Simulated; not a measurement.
**N2 (nitrogen) at CCSDT/STO-3G**

What is the vertical ionisation energy of N2 (nitrogen) at CCSDT/STO-3G? 

The results are computed with an electronic-structure code.

29 further runs of the same task are left out: 15 that didn't finish, 14 set aside as unsound or not needed.

**The experiment to reproduce.**

NIST CCCBDB quotes, for the gas: vertical ionisation energy 15.58 eV.

How close the calculation comes is told below.

### Step 1. The structure to begin with

N2 has 2 atoms, charge 0, and is taken as a singlet. SMILES: `N#N`. The shape is that of a PBE0-D4/def2-TZVP optimisation.

Bond lengths: N1–N2 1.090 Å.

### Step 2. The energy at CCSDT/STO-3G

Input file input.yaml:

```yaml
crystal:
  periodic: [false, false, false]
  atoms:
    - {symbol: N, position_ang: [0.465500, -0.150300, 0.239800]}
    - {symbol: "N", position_ang: [-0.465500, 0.150300, -0.239800]}
basis:
  gaussian: {orbitals: STO-3G}
correlation: {method: ccsdt, frozen_orbitals: {"N": 1}}
accuracy: high
scf: {omitted_lower_state_checks: [cluster_reference, increment]}
```

Started as:

```
$ dft run input.yaml --threads 1 --pin off --max-ram 2610MiB --events-out events.jsonl --progress --plain --runs-dir runs
```

Output:

```text
Warning: RAYON_NUM_THREADS=1 ignored (pool sized by the plan → 1); use --threads N
Functional definition: HF
  name "HF"
  exchange = exact_x
  correlation = 0
these checks for a lower state are left out or cut short: cluster_reference, increment
150 factors; integrals over basis functions are off by at most 1.5e-8 eV
mean field evaluation 1: about -2925.0398 eV, gradient 2.8e0 eV
mean field evaluation 2: about -2925.0412 eV, gradient 2.8e0 eV
mean field evaluation 4: about -2925.0439 eV, gradient 1.7e-1 eV
mean field evaluation 8: about -2925.0439 eV, gradient 1.1e-8 eV
mean field -2925.04389095 eV, -107.4933803264 hartree, gradient 7.2e-8 eV, S^2 0.000000; 0 other end points of the search recorded, 0 dependent functions left out
2 core orbitals not correlated: weight in the atoms' cores, before any rotation towards them, 1.000 or more for the frozen orbitals, at most 0.000 for the correlated occupied ones
reference -2925.04389095 eV, -107.4933803264 hartree; 5, 5 occupied and 3, 3 virtual orbitals, 150 factors
second order -4.10257615 eV of doubles, -0.00000000 eV of singles
cycle   1  -3.95120433 eV  change    1.5e-1 eV  update   4.5e-2
cycle   2  -4.08596220 eV  change   -1.3e-1 eV  update   1.9e-2
cycle   3  -4.14015343 eV  change   -5.4e-2 eV  update   9.0e-3
cycle   4  -4.14392743 eV  change   -3.8e-3 eV  update   2.1e-3
cycle   5  -4.14488016 eV  change   -9.5e-4 eV  update   2.9e-4
cycle   6  -4.14456114 eV  change    3.2e-4 eV  update   7.2e-5
cycle   7  -4.14456636 eV  change   -5.2e-6 eV  update   1.5e-5
cycle   8  -4.14456532 eV  change    1.0e-6 eV  update   2.0e-6
cycle   9  -4.14456250 eV  change    2.8e-6 eV  update   5.3e-7
cycle  10  -4.14456324 eV  change   -7.5e-7 eV  update   1.4e-7
cycle  11  -4.14456320 eV  change    4.5e-8 eV  update   3.8e-8
cycle  12  -4.14456328 eV  change   -8.3e-8 eV  update   2.5e-8
cycle  13  -4.14456323 eV  change    5.1e-8 eV  update   2.5e-8
cycle  14  -4.14456321 eV  change    2.4e-8 eV  update   6.9e-8
cycle  15  -4.14456311 eV  change    9.5e-8 eV  update   2.6e-8
cycle  16  -4.14456313 eV  change   -2.4e-8 eV  update   1.4e-8
cycle  17  -4.14456315 eV  change   -1.6e-8 eV  update   9.4e-9
cycle  18  -4.14456318 eV  change   -2.8e-8 eV  update   6.7e-9
cycle  19  -4.14456319 eV  change   -8.9e-9 eV  update   3.5e-9
cycle  20  -4.14456320 eV  change   -9.2e-9 eV  update   1.6e-9
cycle  21  -4.14456320 eV  change   4.2e-10 eV  update  1.9e-10
Total energy: -2929.18845414 eV, -107.6456902146 hartree
Checks for a lower state left out: cluster_reference, increment
```

Wall time 0.2 s (1 thread of Intel Xeon Platinum 8375C at 2.90GHz (Ice Lake), shared host).

### Step 3. The doublet cation, same level

Input file molecule.yaml:

```yaml
crystal:
  periodic: [false, false, false]
  atoms:
    - {symbol: N, position_ang: [0.465500, -0.150300, 0.239800]}
    - {symbol: N, position_ang: [-0.465500, 0.150300, -0.239800]}
basis:
  gaussian: {orbitals: STO-3G}
scf: {omitted_lower_state_checks: [cluster_reference, increment]}
accuracy: high
correlation: {method: ccsdt, frozen_orbitals: {"N": 1}}
total_charge: 1
magnetization: {spin_polarized: true, initial_magnetization: 1}
```

Started as:

```
$ dft run molecule.yaml --threads 1 --pin off --max-ram 2610MiB --events-out events.jsonl --progress --plain --runs-dir runs
```

Output:

```text
Warning: RAYON_NUM_THREADS=1 ignored (pool sized by the plan → 1); use --threads N
[... 4 set-up lines as earlier in the session ...]
these checks for a lower state are left out or cut short: cluster_reference, increment
150 factors; integrals over basis functions are off by at most 1.5e-8 eV
mean field evaluation 1: about -2910.3170 eV, gradient 5.3e0 eV
mean field evaluation 2: about -2910.3199 eV, gradient 5.4e0 eV
mean field evaluation 4: about -2910.5468 eV, gradient 7.6e-2 eV
mean field evaluation 8: about -2910.5472 eV, gradient 1.1e-4 eV
mean field evaluation 16: about -2910.5472 eV, gradient 1.3e-6 eV
mean field evaluation 32: about -2910.9136 eV, gradient 8.3e-4 eV
mean field evaluation 64: about -2909.3399 eV, gradient 6.4e-5 eV
mean field -2910.91357102 eV, -106.9741006469 hartree, gradient 3.3e-8 eV, S^2 1.086853; 7 other end points of the search recorded, 0 dependent functions left out
2 core orbitals not correlated: weight in the atoms' cores, before any rotation towards them, 1.000 or more for the frozen orbitals, at most 0.000 for the correlated occupied ones
reference -2910.91357102 eV, -106.9741006469 hartree; 5, 4 occupied and 3, 4 virtual orbitals, 150 factors
second order -3.26863451 eV of doubles, -0.00000000 eV of singles
cycle   1  -3.42860160 eV  change   -1.6e-1 eV  update   1.2e-1
cycle   2  -4.02775718 eV  change   -6.0e-1 eV  update   7.2e-2
cycle   3  -4.62986876 eV  change   -6.0e-1 eV  update   5.9e-2
cycle   4  -4.71212638 eV  change   -8.2e-2 eV  update   3.2e-2
cycle   5  -4.78664692 eV  change   -7.5e-2 eV  update   1.8e-2
cycle   6  -4.85111048 eV  change   -6.4e-2 eV  update   1.2e-2
cycle   7  -4.85630356 eV  change   -5.2e-3 eV  update   5.1e-3
cycle   8  -4.86532396 eV  change   -9.0e-3 eV  update   2.6e-3
cycle   9  -4.86818316 eV  change   -2.9e-3 eV  update   1.4e-3
cycle  10  -4.86612253 eV  change    2.1e-3 eV  update   4.3e-4
cycle  11  -4.86620518 eV  change   -8.3e-5 eV  update   1.1e-4
cycle  12  -4.86629790 eV  change   -9.3e-5 eV  update   4.6e-5
cycle  13  -4.86629919 eV  change   -1.3e-6 eV  update   1.8e-5
cycle  14  -4.86628466 eV  change    1.5e-5 eV  update   8.0e-6
cycle  15  -4.86628915 eV  change   -4.5e-6 eV  update   2.7e-6
cycle  16  -4.86629869 eV  change   -9.5e-6 eV  update   1.4e-6
cycle  17  -4.86629798 eV  change    7.1e-7 eV  update   6.0e-7
cycle  18  -4.86629719 eV  change    7.8e-7 eV  update   3.5e-7
cycle  19  -4.86629552 eV  change    1.7e-6 eV  update   2.2e-7
cycle  20  -4.86629511 eV  change    4.1e-7 eV  update   9.4e-8
cycle  21  -4.86629486 eV  change    2.5e-7 eV  update   6.4e-8
cycle  22  -4.86629445 eV  change    4.1e-7 eV  update   1.0e-7
cycle  23  -4.86629436 eV  change    9.5e-8 eV  update   5.5e-8
cycle  24  -4.86629433 eV  change    3.0e-8 eV  update   2.8e-8
cycle  25  -4.86629430 eV  change    2.2e-8 eV  update   8.9e-9
cycle  26  -4.86629431 eV  change   -5.3e-9 eV  update   3.3e-9
cycle  27  -4.86629431 eV  change   -4.9e-9 eV  update   1.6e-9
cycle  28  -4.86629432 eV  change   -5.5e-9 eV  update  6.9e-10
cycle  29  -4.86629432 eV  change  -7.7e-10 eV  update  2.1e-10
Total energy: -2915.77986534 eV, -107.1529336647 hartree
Checks for a lower state left out: cluster_reference, increment
```

Wall time 0.73 s (1 thread of Intel Xeon Platinum 8375C at 2.90GHz (Ice Lake), shared host).

### Step 4. Results

Level: CCSDT/STO-3G, 2 core orbitals frozen.

| quantity | value |
| --- | --- |
| singlet N2: total energy | -107.64569 Eh |
| singlet N2: correlation energy (2 core orbitals frozen) | -152.3 mEh |
| singlet N2: T1 diagnostic | 0.003 |
| doublet cation: total energy | -107.15293 Eh |
| doublet cation: correlation energy (2 core orbitals frozen) | -178.8 mEh |
| doublet cation: ⟨S²⟩ of the reference determinant | 1.087 |
| doublet cation: T1 diagnostic | 0.115 |
| vertical ionisation energy (to the doublet cation) | 13.409 eV |

**Reading.** Removing an electron at fixed nuclei costs 13.41 eV (1294 kJ/mol). The measured vertical value is 15.58 eV (NIST CCCBDB): this level is 2.17 eV (14 %) too low. In a minimal basis such a difference can be off by several eV, whatever the method. ⟨S²⟩ (doublet cation) is 1.09 where a pure doublet has 0.75: the reference is spin-contaminated. The T1 diagnostic (doublet cation) of 0.115 is above the customary mark for such species, so a single reference may not serve.
